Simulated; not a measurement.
**Ladder of methods for the bulk modulus of zinc-blende CuI**

Reference value: 36.6 GPa (measured, temperature not stated, no zero-point or thermal correction; as tabulated in Gopakumar et al. (2017), arXiv:1612.07068).

### Question
What do LDA, PBE, PBE+SOC, PBEsol, RPBE, PBE-D3(BJ), r²SCAN, r²SCAN-D4, r²SCAN+rVV10, HSE06, r²SCANh, Hartree–Fock give, and how far is each from the reference?

### Answer

```csv
level (code),value (GPa),cell (Å³/atom),difference (%)
LDA,56.8,25.18,+55
PBE,39.0,28.08,+6.6
PBE+SOC,38.6,28.12,+5.5
PBEsol,49.4,26.19,+35
RPBE,30.9,29.71,-15.6
PBE-D3(BJ),46.8,26.60,+28
r²SCAN,43.8,27.31,+19.7
r²SCAN-D4,46.2,26.88,+26
r²SCAN+rVV10,47.6,26.72,+30
HSE06,36.7,28.29,+0.3
r²SCANh,42.1,27.51,+15.0
Hartree–Fock,16.7,36.56,-54
```

The reference's temperature isn't stated, so close values are not ranked against it. Off by more than 20 %, or 28 % on the side where a correction would as a rule narrow the miss (bounds picked here): LDA (+55 %), Hartree–Fock (-54 %), PBEsol (+35 %), r²SCAN+rVV10 (+30 %).

The measured value isn't corrected to a static lattice, so vibrations enter the comparison. A static lattice is as a rule stiffer than a warm one, by over a tenth in soft solids.  Hartree–Fock: the cell is over a tenth larger than the published one: the level's own overestimate first of all, though another phase or state, or a fault of the published cell, is possible. Each level is taken at its own relaxed cell. Cutoffs and k meshes differ between the levels. The program's density-functional and Hartree–Fock values are scalar-relativistic unless marked +SOC, with PAW data made under PBE.

Differences are worked out from the printed values.

The program is an electronic-structure code.
